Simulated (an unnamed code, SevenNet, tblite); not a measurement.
## 1T (CdI2-type) SnS2, c axis length

Reference value: 5.893 Å (measured, room temperature, no zero-point or thermal correction; as tabulated in Lima et al. (2018), arXiv:1803.05430).

```csv
level (code),value (Å),difference (%)
GFN1-xTB (tblite),5.318,-9.76
SevenNet-l3i5,6.708,+13.8
LDA (unnamed code),5.700,-3.28
PBE (unnamed code),6.983,+18.5
PBE-D4 (unnamed code),5.802,-1.54
HSE06-D3(BJ) (unnamed code),5.740,-2.60
PBE0-D4 (unnamed code),5.817,-1.29
```

The reference is not for a static lattice or low temperature, so close values are not ranked against it. Off by more than 1.75 %, or 2.45 % on the side where a correction would as a rule narrow the miss (bounds picked here): PBE (+18.5 %), SevenNet-l3i5 (+13.8 %), GFN1-xTB (-9.76 %), LDA (-3.28 %), HSE06-D3(BJ) (-2.60 %).

The reference isn't brought to a static lattice, while the calculations are for one, so the differences are not the levels' errors alone.  GFN1-xTB: the method was fitted mainly to molecules. GFN1-xTB: the run uses a supercell at the zone centre in place of a k mesh. SevenNet-l3i5: it was trained on PBE and PBE+U data without a dispersion term, and like PBE it sets the layers too far apart. LDA: LDA has no dispersion term either, though it tends to give short spacings of layers, chains or molecules. PBE: for a layered or molecular solid the relaxed cell lies over 5 % above the published volume, where the minimum can be shallow. PBE: the cell comes from a level without a dispersion term, which matters for the spacing of layers, chains or molecules. Cutoffs and k meshes differ between the levels. The unnamed code's density-functional and Hartree–Fock values are scalar-relativistic unless marked +SOC, with PAW data made under PBE.

Machine-learned potentials (SevenNet-l3i5) are trained on DFT data: a solid inside that data is no test of them.

Differences are worked out from the printed values.

The unnamed code is a program for electronic structure.
